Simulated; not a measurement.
bcc V was calculated with PBEsol (PAW).

Run with plane-wave cutoff 520 eV, 26×26×26 k mesh, Fermi–Dirac smearing 0.05 eV, no spin polarisation, scalar-relativistic PAW data made under PBE.

Equation-of-state points:

```tsv
V (Å³/atom)	E − E_lowest (meV/atom)	P (GPa)
12.181	30.91	13.49
12.440	13.17	8.52
12.700	3.09	4.00
12.959	0.00	-0.11
13.218	3.26	-3.86
13.477	12.31	-7.27
13.736	26.61	-10.37
```

Question: Estimate the bulk modulus from the pressures at 12.700 and 13.218 Å³/atom, and compare it with a fit to all energies.

Answer: B = −V dP/dV. Between V = 12.700 and 13.218 Å³/atom, dP/dV = (-3.86 − (4.00))/(13.218 − 12.700) = -15.2 GPa per Å³/atom; at the midpoint 12.959 Å³/atom this gives B ≈ 197 GPa. The third-order Birch–Murnaghan fit gives V0 = 12.951 Å³/atom, B0 = 197 GPa, B′ = 3.7, which lies within 1 % of that estimate.

Measured, for comparison: bulk modulus 161 GPa (corrected for temperature and zero-point phonon effects, sources range from 159 to 166; as tabulated in Levämäki et al. (2014), arXiv:1402.3671); equilibrium volume per atom 13.79 Å³/atom (static lattice: zero-point anharmonic expansion removed; as tabulated in Mejia-Rodriguez and Trickey (2018), arXiv:1807.09216). Computed less measured: bulk modulus +22 % (+19 % to +24 % over the range), equilibrium volume per atom -6.1 %.

The computed numbers hold no vibrational or temperature effects.

Cost on a shared machine: around 40 core-seconds (rough).
